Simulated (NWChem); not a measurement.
**OCS (carbonyl sulfide): B3LYP/6-31G(d) (spherical functions)**

Aim: energy and gradient of OCS (carbonyl sulfide). 

The calculation is run with NWChem 7.3.0.

3 further runs of the same task are left out: 3 set aside as unsound or not needed.

## (1) The structure to begin with

The species is OCS (3 atoms), meant as a singlet with charge 0. SMILES: `O=C=S`. Geometry: relaxed at PBE0-D4/def2-TZVP.

Bond lengths: O1–C2 1.152 Å, C2–S3 1.558 Å. Angles: O1–C2–S3 180.0°.

## (2) Energy and gradient at B3LYP/6-31G(d) (spherical functions)

Input file mol.nw:

```
START mol
TITLE "COS B3LYP"
memory stack 880 mb heap 220 mb global 1100 mb
charge 0

GEOMETRY units angstroms noautosym nocenter noautoz
  O        0.921990       0.684410       0.582150
  C        0.096740       0.071800       0.061080
  S       -1.018720      -0.756210      -0.643230
END

BASIS "ao basis" spherical bse
  * library 6-31G*
END

DFT
  xc b3lyp
  grid xfine
  convergence energy 1e-08
  maxiter 100
  mulliken
END

TASK dft gradient
```

Run with:

```bash
nwchem mol.nw > mol.out
```

**Question.** What will come out? Wanted: total energy; dipole moment; HOMO energy; LUMO energy; HOMO–LUMO gap; largest force on an atom.

**Answer.** As computed:

At B3LYP/6-31G* (spherical functions):

| quantity | value |
| --- | --- |
| total energy | -511.53001 Eh |
| dipole moment | 0.40 D |
| HOMO energy | -8.29 eV |
| LUMO energy | -0.76 eV |
| HOMO–LUMO gap | 7.52 eV |
| largest force on an atom | 1.530 eV/Å |

**Reading.** The largest force is 1.53 eV/Å: the shape isn't a stationary point for this species at this level. The measured dipole moment is 0.71 D (NIST CCCBDB); the computed value is 0.31 D (44 %) too low.

**Sources of the measured values.**

NIST CCCBDB quotes, for the gas: dipole moment 0.71 D.

Timing: the NWChem run behind this (3 atoms in its input) took 8.4 s of wall time on one thread of AMD EPYC 7R43 (Zen 3). The host was shared with other jobs, which can slow a run.
